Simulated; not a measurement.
# AlSO (doublet): one geometry, many settings at a displaced geometry (v2)

What do other methods and options give for AlSO (doublet) at this geometry, and how long do they take?

Method: the settings change from run to run; program: unnamed code, Gaussian basis.

25 further runs of the same task are left out: 12 for a known fault of the program, 4 that didn't finish, 9 set aside as unsound or not needed. Runs told in other sessions of the task aren't counted.

### Step 1. What is computed

The geometry is a PBE0/def2-TZVP stationary point (not a proven minimum) with its atoms shifted at random (size 0.100 Å).

3 atoms, charge 0, spin multiplicity 2.

Atoms are counted from 1 here; the program's logs count them from 0.

Bond lengths: Al1–O2 1.717 Å, O2–S3 1.608 Å. Angles: Al1–O2–S3 171.6°.

### Step 2. CCSD on UHF/6-31G*

Contents of in.yaml:

```yaml
crystal:
  periodic: [false, false, false]
  atoms:
    - {symbol: Al, position_ang: [0.084376, 0.005225, 1.674598]}
    - {symbol: O, position_ang: [-0.080498, 0.013599, -0.034509]}
    - {symbol: S, position_ang: [-0.003878, -0.018825, -1.640089]}
basis:
  gaussian: {orbitals: "6-31G*"}
magnetization: {spin_polarized: true, initial_magnetization: 1}
correlation: {method: ccsd, electrons: outside_noble_gas}
output: {forces: true}
```

On the command line:

```console
$ dft run in.yaml --threads 1 --pin off --events-out ev --progress --plain --max-ram 2393MiB
```

Log:

```text
Functional definition: HF
  name "HF"
  cite "Fock, Z. Phys. 61, 126 (1930) doi:10.1007/BF01340294"
  parent pbe
  exchange = exact_x
  correlation = 0
460 factors; integrals over basis functions are off by at most 7.7e-4 eV
mean field evaluation 1: about -19434.4107 eV, gradient 2.0e1 eV
mean field evaluation 2: about -19434.4496 eV, gradient 2.0e1 eV
mean field evaluation 4: about -19436.2680 eV, gradient 2.4e0 eV
mean field evaluation 8: about -19436.3349 eV, gradient 3.5e-1 eV
mean field evaluation 16: about -19436.3384 eV, gradient 1.6e-6 eV
mean field evaluation 32: about -19436.3392 eV, gradient 7.6e-3 eV
mean field evaluation 64: about -19436.3252 eV, gradient 7.7e-1 eV
mean field evaluation 96: about -19436.3395 eV, gradient 1.4e-3 eV
mean field evaluation 128: about -19435.2531 eV, gradient 4.6e0 eV
mean field evaluation 160: about -19431.5624 eV, gradient 8.1e0 eV
mean field evaluation 192: about -19436.3378 eV, gradient 7.9e-2 eV
mean field evaluation 224: about -19433.7353 eV, gradient 1.6e-3 eV
mean field evaluation 256: about -19433.9059 eV, gradient 1.8e-3 eV
mean field evaluation 288: about -19435.4998 eV, gradient 1.4e1 eV
mean field evaluation 320: about -19431.6462 eV, gradient 1.5e-1 eV
mean field evaluation 352: about -19433.8769 eV, gradient 8.5e-1 eV
mean field evaluation 384: about -19433.9047 eV, gradient 7.3e-4 eV
mean field evaluation 416: about -19432.0102 eV, gradient 2.1e-1 eV
mean field evaluation 448: about -19433.7227 eV, gradient 5.3e-4 eV
mean field evaluation 480: about -19433.7206 eV, gradient 7.8e-1 eV
mean field evaluation 512: about -19436.2857 eV, gradient 2.1e-1 eV
mean field evaluation 544: about -19436.3400 eV, gradient 6.7e-4 eV
mean field evaluation 576: about -19433.7353 eV, gradient 2.2e-3 eV
mean field evaluation 608: about -19433.7227 eV, gradient 2.0e-3 eV
mean field -19436.33996244 eV, -714.2723191953 hartree, gradient 1.1e-10 eV, S^2 0.760121; 13 other end points of the search recorded, 0 dependent functions left out
determinant -19436.33996244 eV, -714.2723191953 hartree, with singles and doubles -19445.88275568 eV, -714.6230103783 hartree
determinant -19436.33843502 eV, -714.2722630637 hartree, with singles and doubles -19445.88184763 eV, -714.6229770081 hartree
determinant -19433.90591583 eV, -714.1828696322 hartree, with singles and doubles -19442.84454350 eV, -714.5113581402 hartree
determinant -19433.90466300 eV, -714.1828235914 hartree, with singles and doubles -19442.84871484 eV, -714.5115114341 hartree
determinant -19433.73527604 eV, -714.1765987355 hartree, with singles and doubles -19442.37133621 eV, -714.4939680932 hartree
determinant -19433.72269029 eV, -714.1761362180 hartree, with singles and doubles -19442.35565046 eV, -714.4933916522 hartree
determinant -19436.33996244 eV, -714.2723191953 hartree, with singles and doubles -19445.88379852 eV, -714.6230487022 hartree
determinant -19436.33843502 eV, -714.2722630637 hartree, with singles and doubles -19445.88289334 eV, -714.6230154374 hartree
11 core orbitals not correlated: weight in the atoms' cores, before any rotation towards them, 1.000 or more for the frozen orbitals, at most 0.000 for the correlated occupied ones
reference -19436.33996244 eV, -714.2723191953 hartree; 8, 7 occupied and 34, 35 virtual orbitals, 460 factors
second order -8.83171834 eV of doubles, -0.00000000 eV of singles
cycle   1  -9.54383410 eV  change    2.0e-6 eV  update   3.4e-6
cycle   2  -9.54383053 eV  change    3.6e-6 eV  update   1.9e-6
cycle   3  -9.54382874 eV  change    1.8e-6 eV  update   1.4e-6
cycle   4  -9.54382946 eV  change   -7.3e-7 eV  update   2.3e-7
cycle   5  -9.54383003 eV  change   -5.6e-7 eV  update   1.3e-7
cycle   6  -9.54383002 eV  change    4.6e-9 eV  update   6.3e-8
cycle   7  -9.54383002 eV  change    6.4e-9 eV  update   4.2e-8
cycle   8  -9.54383003 eV  change   -1.4e-8 eV  update   3.2e-8
cycle   9  -9.54383004 eV  change   -9.4e-9 eV  update   2.2e-8
cycle  10  -9.54383003 eV  change    6.8e-9 eV  update   2.0e-8
cycle  11  -9.54383004 eV  change   -5.3e-9 eV  update   1.5e-8
cycle  12  -9.54383003 eV  change    6.6e-9 eV  update   1.5e-8
cycle  13  -9.54383004 eV  change   -4.9e-9 eV  update   1.0e-8
cycle  14  -9.54383003 eV  change    6.8e-9 eV  update   1.0e-8
cycle  15  -9.54383002 eV  change    4.1e-9 eV  update   8.7e-9
cycle  16  -9.54383003 eV  change   -2.1e-9 eV  update   8.6e-9
cycle   1  -9.54382970 eV  update   1.3e-7
cycle   2  -9.54382963 eV  change    6.8e-8 eV  update   4.5e-8
cycle   3  -9.54382959 eV  change    4.4e-8 eV  update   1.7e-8
cycle   4  -9.54382958 eV  change    2.3e-9 eV  update   6.6e-9
cycle   5  -9.54382958 eV  change    3.0e-9 eV  update   2.5e-9
cycle   6  -9.54382958 eV  change  -5.6e-10 eV  update   1.3e-9
the calculation of the forces begins
mean field evaluation 640: about -19436.2872 eV, gradient 2.1e-1 eV
Total energy: -19445.88379202 eV, -714.6230484635 hartree
Atom 0 at     0.084376     0.005225     1.674598 Å, force     0.027070     0.000479     0.436531 eV/Å
Atom 1 at    -0.080498     0.013599    -0.034509 Å, force    -0.055309     0.015460     0.490725 eV/Å
Atom 2 at    -0.003878    -0.018825    -1.640089 Å, force     0.028239    -0.015939    -0.927256 eV/Å
Dipole moment:     0.039601    -0.004683     0.185778 e Å
```

Run time: 14 s. Hardware: 1 thread of INTEL XEON PLATINUM 8581C at 2.10GHz, shared host.

From the report: ⟨S²⟩ of the determinant 0.760 (pure doublet: 0.75); correlation -9.5438 eV; T1 0.024; largest double amplitude 0.08.

### Step 3. BCCD(T) on ROHF/6-31G*

in.yaml, as its differences from that of step 2:

```diff
@@ -8,4 +8,4 @@
   gaussian: {orbitals: "6-31G*"}
-magnetization: {spin_polarized: true, initial_magnetization: 1}
-correlation: {method: ccsd, electrons: outside_noble_gas}
+magnetization: {spin_polarized: false, initial_magnetization: 1}
+correlation: {method: bccd_t, electrons: outside_noble_gas}
 output: {forces: true}
```

The command is unchanged.

Log:

```text
Functional definition: HF
  name "HF"
  cite "Fock, Z. Phys. 61, 126 (1930) doi:10.1007/BF01340294"
  parent pbe
  exchange = exact_x
  correlation = 0
460 factors; integrals over basis functions are off by at most 7.7e-4 eV
mean field evaluation 1: about -19434.3675 eV, gradient 2.7e1 eV
mean field evaluation 2: about -19434.4058 eV, gradient 2.7e1 eV
mean field evaluation 4: about -19436.1599 eV, gradient 3.7e0 eV
mean field evaluation 8: about -19436.2208 eV, gradient 2.6e-1 eV
mean field evaluation 16: about -19436.2211 eV, gradient 2.9e-1 eV
mean field evaluation 32: about -19436.2229 eV, gradient 1.0e-2 eV
mean field evaluation 64: about -19436.2213 eV, gradient 8.9e-5 eV
mean field evaluation 96: about -19436.2221 eV, gradient 1.5e-2 eV
mean field evaluation 128: about -19436.2009 eV, gradient 1.6e0 eV
mean field evaluation 160: about -19432.7758 eV, gradient 2.0e-2 eV
mean field evaluation 192: about -19436.2229 eV, gradient 4.6e-2 eV
mean field evaluation 224: about -19432.7757 eV, gradient 1.2e-1 eV
mean field -19436.22292871 eV, -714.2680182852 hartree, gradient 4.6e-10 eV, S^2 0.750000; 9 other end points of the search recorded, 0 dependent functions left out
mean field evaluation 256: about -19436.3360 eV, gradient 5.7e-1 eV
mean field evaluation 288: about -19436.3391 eV, gradient 3.1e-1 eV
mean field evaluation 320: about -19436.3356 eV, gradient 1.7e-1 eV
determinant -19436.22292871 eV, -714.2680182852 hartree, with singles and doubles -19445.88012013 eV, -714.6229135237 hartree
determinant -19436.22126913 eV, -714.2679572965 hartree, with singles and doubles -19445.87920139 eV, -714.6228797608 hartree
determinant -19432.77578563 eV, -714.1413381134 hartree, with singles and doubles -19442.74125789 eV, -714.5075624642 hartree
determinant -19436.22292871 eV, -714.2680182852 hartree, with singles and doubles -19445.88113118 eV, -714.6229506793 hartree
determinant -19436.22126913 eV, -714.2679572965 hartree, with singles and doubles -19445.88022654 eV, -714.6229174344 hartree
11 core orbitals not correlated: weight in the atoms' cores, before any rotation towards them, 1.000 or more for the frozen orbitals, at most 0.000 for the correlated occupied ones
reference -19436.22292871 eV, -714.2680182852 hartree; 8, 7 occupied and 34, 35 virtual orbitals, 460 factors
second order -8.89879773 eV of doubles, -0.07213115 eV of singles
cycle   1  -9.62323690 eV  change    3.5e-2 eV  update   1.6e-2
cycle   2  -9.62703819 eV  change   -3.8e-3 eV  update   6.7e-3
cycle   3  -9.62845314 eV  change   -1.4e-3 eV  update   1.4e-3
cycle   4  -9.62664071 eV  change    1.8e-3 eV  update   5.3e-4
cycle   5  -9.62670397 eV  change   -6.3e-5 eV  update   3.0e-4
cycle   6  -9.62689302 eV  change   -1.9e-4 eV  update   1.2e-4
cycle   7  -9.62687766 eV  change    1.5e-5 eV  update   5.8e-5
cycle   8  -9.62686151 eV  change    1.6e-5 eV  update   2.1e-5
cycle   9  -9.62686081 eV  change    7.0e-7 eV  update   9.8e-6
cycle  10  -9.62685842 eV  change    2.4e-6 eV  update   4.0e-6
cycle  11  -9.62685690 eV  change    1.5e-6 eV  update   1.5e-6
cycle  12  -9.62685693 eV  change   -3.1e-8 eV  update   6.1e-7
cycle  13  -9.62685656 eV  change    3.7e-7 eV  update   2.9e-7
cycle  14  -9.62685668 eV  change   -1.2e-7 eV  update   1.4e-7
cycle  15  -9.62685668 eV  change   -6.4e-9 eV  update   8.2e-8
cycle  16  -9.62685666 eV  change    2.1e-8 eV  update   5.2e-8
cycle  17  -9.62685666 eV  change  -6.4e-11 eV  update   3.7e-8
cycle  18  -9.62685666 eV  change    4.3e-9 eV  update   2.8e-8
cycle  19  -9.62685665 eV  change    2.9e-9 eV  update   2.3e-8
cycle  20  -9.62685665 eV  change    5.9e-9 eV  update   1.7e-8
cycle  21  -9.62685664 eV  change    8.3e-9 eV  update   1.5e-8
cycle  22  -9.62685665 eV  change   -6.9e-9 eV  update   1.4e-8
cycle   1  -9.62685627 eV  update   1.2e-7
cycle   2  -9.62685627 eV  change    6.5e-9 eV  update   4.0e-8
cycle   3  -9.62685623 eV  change    4.0e-8 eV  update   1.6e-8
cycle   4  -9.62685623 eV  change    1.7e-9 eV  update   7.5e-9
cycle   5  -9.62685622 eV  change    1.4e-9 eV  update   3.3e-9
cycle   6  -9.62685622 eV  change   3.4e-10 eV  update   1.8e-9
perturbative correction -0.31076063 eV, -0.0114202427 hartree
the calculation of the forces begins
mean field evaluation 352: about -19436.2229 eV, gradient 4.6e-10 eV
Total energy: -19446.16054557 eV, -714.6332189688 hartree
Atom 0 at     0.084376     0.005225     1.674598 Å, force     0.033509     0.000584     0.539619 eV/Å
Atom 1 at    -0.080498     0.013599    -0.034509 Å, force    -0.068104     0.018975     0.599023 eV/Å
Atom 2 at    -0.003878    -0.018825    -1.640089 Å, force     0.034595    -0.019558    -1.138642 eV/Å
Dipole moment:     0.039121    -0.004656     0.181063 e Å
```

It took 16 s on 1 thread of INTEL XEON PLATINUM 8581C at 2.10GHz, shared host; peak memory 0.28 GiB.

From the report: correlation -9.9376 eV; largest double amplitude 0.09.

### Step 4. CCSD on UHF/def2-SVP

Contents of in.yaml:

```yaml
crystal:
  periodic: [false, false, false]
  atoms:
    - {symbol: Al, position_ang: [0.084376, 0.005225, 1.674598]}
    - {symbol: O, position_ang: [-0.080498, 0.013599, -0.034509]}
    - {symbol: S, position_ang: [-0.003878, -0.018825, -1.640089]}
basis:
  gaussian: {orbitals: def2-SVP}
magnetization: {spin_polarized: true, initial_magnetization: 1}
correlation: {method: ccsd, electrons: outside_noble_gas}
accuracy: high
output: {forces: true}
```

Same command.

Log:

```text
Functional definition: HF
  name "HF"
  cite "Fock, Z. Phys. 61, 126 (1930) doi:10.1007/BF01340294"
  parent pbe
  exchange = exact_x
  correlation = 0
864 factors; integrals over basis functions are off by at most 4.0e-9 eV
mean field evaluation 1: about -19428.1631 eV, gradient 1.9e1 eV
mean field evaluation 2: about -19428.2510 eV, gradient 1.9e1 eV
mean field evaluation 4: about -19429.9499 eV, gradient 2.3e0 eV
mean field evaluation 8: about -19430.0163 eV, gradient 3.4e-1 eV
mean field evaluation 16: about -19430.0196 eV, gradient 5.5e-6 eV
mean field evaluation 32: about -19430.0196 eV, gradient 9.2e-5 eV
mean field evaluation 64: about -19430.0058 eV, gradient 9.6e-1 eV
mean field evaluation 96: about -19420.1618 eV, gradient 1.8e1 eV
mean field evaluation 128: about -19427.4548 eV, gradient 1.7e-8 eV
mean field evaluation 160: about -19427.6009 eV, gradient 6.8e-4 eV
mean field evaluation 192: about -19430.0207 eV, gradient 2.9e-2 eV
mean field evaluation 224: about -19426.2328 eV, gradient 9.2e0 eV
mean field evaluation 256: about -19427.6009 eV, gradient 4.6e-4 eV
mean field evaluation 288: about -19430.0194 eV, gradient 2.5e-2 eV
mean field evaluation 320: about -19425.5377 eV, gradient 5.2e0 eV
mean field evaluation 352: about -19430.0207 eV, gradient 7.1e-4 eV
mean field evaluation 384: about -19427.5986 eV, gradient 1.6e-3 eV
mean field evaluation 416: about -19427.4432 eV, gradient 1.8e-3 eV
mean field evaluation 448: about -19426.9348 eV, gradient 4.7e0 eV
mean field evaluation 480: about -19425.3352 eV, gradient 3.1e0 eV
mean field evaluation 512: about -19425.5334 eV, gradient 3.6e-2 eV
mean field evaluation 544: about -19422.6406 eV, gradient 1.3e1 eV
mean field evaluation 576: about -19430.0207 eV, gradient 3.7e-3 eV
mean field evaluation 608: about -19427.4126 eV, gradient 1.4e0 eV
mean field evaluation 640: about -19427.5986 eV, gradient 2.8e-4 eV
mean field evaluation 672: about -19426.0946 eV, gradient 3.9e-2 eV
mean field evaluation 704: about -19428.7894 eV, gradient 6.3e0 eV
mean field evaluation 736: about -19430.0207 eV, gradient 5.3e-4 eV
mean field evaluation 768: about -19430.0207 eV, gradient 2.6e-3 eV
mean field evaluation 800: about -19430.0207 eV, gradient 2.9e-2 eV
mean field evaluation 832: about -19427.4168 eV, gradient 1.9e0 eV
mean field evaluation 864: about -19423.3404 eV, gradient 9.8e0 eV
mean field evaluation 896: about -19424.4451 eV, gradient 1.9e0 eV
mean field evaluation 928: about -19427.6009 eV, gradient 2.9e-8 eV
mean field -19430.02069869 eV, -714.0400905358 hartree, gradient 1.5e-8 eV, S^2 0.760309; 16 other end points of the search recorded, 0 dependent functions left out
determinant -19430.02069869 eV, -714.0400905358 hartree, with singles and doubles -19439.68978258 eV, -714.3954228150 hartree
determinant -19430.01958550 eV, -714.0400496267 hartree, with singles and doubles -19439.68922827 eV, -714.3954024441 hartree
determinant -19427.60092660 eV, -713.9511655518 hartree, with singles and doubles -19436.64148240 eV, -714.2833998494 hartree
determinant -19427.60087782 eV, -713.9511637590 hartree, with singles and doubles -19436.64152155 eV, -714.2834012883 hartree
determinant -19427.59861675 eV, -713.9510806663 hartree, with singles and doubles -19436.64393457 eV, -714.2834899649 hartree
determinant -19427.45477273 eV, -713.9457944961 hartree, with singles and doubles -19436.24642268 eV, -714.2688816724 hartree
determinant -19427.44318498 eV, -713.9453686542 hartree, with singles and doubles -19436.23217457 eV, -714.2683580641 hartree
determinant -19430.02069869 eV, -714.0400905358 hartree, with singles and doubles -19439.69062816 eV, -714.3954538895 hartree
determinant -19430.01958550 eV, -714.0400496267 hartree, with singles and doubles -19439.69007186 eV, -714.3954334457 hartree
11 core orbitals not correlated: weight in the atoms' cores, before any rotation towards them, 1.000 or more for the frozen orbitals, at most 0.000 for the correlated occupied ones
reference -19430.02069869 eV, -714.0400905358 hartree; 8, 7 occupied and 31, 32 virtual orbitals, 864 factors
second order -8.92624940 eV of doubles, -0.00000000 eV of singles
cycle   1  -9.66992647 eV  change    3.0e-6 eV  update   3.1e-6
cycle   2  -9.66992361 eV  change    2.9e-6 eV  update   1.9e-6
cycle   3  -9.66992201 eV  change    1.6e-6 eV  update   1.2e-6
cycle   4  -9.66992276 eV  change   -7.5e-7 eV  update   2.2e-7
cycle   5  -9.66992322 eV  change   -4.7e-7 eV  update   1.1e-7
cycle   6  -9.66992331 eV  change   -8.8e-8 eV  update   5.9e-8
cycle   7  -9.66992327 eV  change    4.2e-8 eV  update   3.9e-8
cycle   8  -9.66992316 eV  change    1.1e-7 eV  update   1.1e-7
cycle   9  -9.66992315 eV  change    2.2e-9 eV  update   3.9e-8
cycle  10  -9.66992314 eV  change    1.1e-8 eV  update   1.7e-8
cycle  11  -9.66992314 eV  change   -1.9e-9 eV  update   8.6e-9
cycle  12  -9.66992314 eV  change    1.9e-9 eV  update   4.3e-9
cycle  13  -9.66992314 eV  change  -4.4e-10 eV  update   2.0e-9
cycle  14  -9.66992314 eV  change   1.6e-10 eV  update  9.2e-10
the calculation of the forces begins
Total energy: -19439.69062183 eV, -714.3954536568 hartree
Atom 0 at     0.084376     0.005225     1.674598 Å, force    -0.002126     0.003407     0.255402 eV/Å
Atom 1 at    -0.080498     0.013599    -0.034509 Å, force    -0.008768     0.008302     0.569906 eV/Å
Atom 2 at    -0.003878    -0.018825    -1.640089 Å, force     0.010895    -0.011708    -0.825307 eV/Å
Dipole moment:     0.038399    -0.005200     0.124716 e Å
```

Run time: 19 s. Hardware: 1 thread of INTEL XEON PLATINUM 8581C at 2.10GHz, shared host.

From the report: ⟨S²⟩ of the determinant 0.760 (pure doublet: 0.75); correlation -9.6699 eV; T1 0.023; largest double amplitude 0.08.

### Step 5. CISD/6-31G

Contents of in.yaml:

```yaml
crystal:
  periodic: [false, false, false]
  atoms:
    - {symbol: Al, position_ang: [0.084376, 0.005225, 1.674598]}
    - {symbol: O, position_ang: [-0.080498, 0.013599, -0.034509]}
    - {symbol: S, position_ang: [-0.003878, -0.018825, -1.640089]}
basis:
  gaussian: {orbitals: 6-31G}
magnetization: {spin_polarized: false, initial_magnetization: 1}
correlation: {active_space: {ras: {orbitals: [18, 1, 16], electrons: 37, max_holes: 2, max_particles: 2}, fixed_orbitals: true}}
```

Same command.

Log:

```text
Functional definition: HF
  name "HF"
  cite "Fock, Z. Phys. 61, 126 (1930) doi:10.1007/BF01340294"
  parent pbe
  exchange = exact_x
  correlation = 0
356 factors; integrals over basis functions are off by at most 1.1e-4 eV
mean field evaluation 1: about -19432.8743 eV, gradient 2.6e1 eV
mean field evaluation 2: about -19433.0599 eV, gradient 2.6e1 eV
mean field evaluation 4: about -19434.6782 eV, gradient 3.3e0 eV
mean field evaluation 8: about -19434.7404 eV, gradient 3.0e-1 eV
mean field evaluation 16: about -19434.7410 eV, gradient 1.2e-6 eV
mean field evaluation 32: about -19434.7419 eV, gradient 8.7e-3 eV
mean field evaluation 64: about -19434.7410 eV, gradient 9.5e-4 eV
mean field evaluation 96: about -19434.7420 eV, gradient 6.4e-2 eV
mean field evaluation 128: about -19434.7292 eV, gradient 3.4e-1 eV
mean field -19434.74258960 eV, -714.2136168261 hartree, gradient 2.1e-10 eV, S^2 0.750000; 7 other end points of the search recorded, 0 dependent functions left out
reference -19434.74258960 eV, -714.2136168261 hartree; 19, 18 occupied and 16, 17 virtual orbitals, 356 factors
state -19439.99220139 eV, -714.4065365011 hartree
Total energy: -19439.99220139 eV, -714.4065365011 hartree
```

It took 39 s on 1 thread of INTEL XEON PLATINUM 8581C at 2.10GHz, shared host.

From the report: 115,148 determinants.

### Step 6. All runs side by side

| level | correlated | functions | energy (eV) | time |
| --- | --- | --- | --- | --- |
| CCSD on UHF/6-31G* | outside noble gas | 53 | -19445.8838 | 14 s |
| BCCD(T) on ROHF/6-31G* | outside noble gas | 53 | -19446.1605 | 16 s |
| CCSD on UHF/def2-SVP | outside noble gas | 50 | -19439.6906 | 19 s |
| CISD/6-31G | all | 35 | -19439.9922 | 39 s |

### Step 7. Results

| quantity | value |
| --- | --- |
| runs | 4 |
| quickest | CCSD on UHF/6-31G*, 14 s |
| slowest | CISD/6-31G, 39 s |

**Reading.** Total energies in different bases, with other cores or another treatment of relativity can't be set against each other. CISD/6-31G took 3 times as long as CCSD on UHF/6-31G*; the jobs differ in more than the method.

Hardware for the timed runs behind this: one thread of Intel Xeon Platinum 8581C. The machines were shared, and the program was a development build.
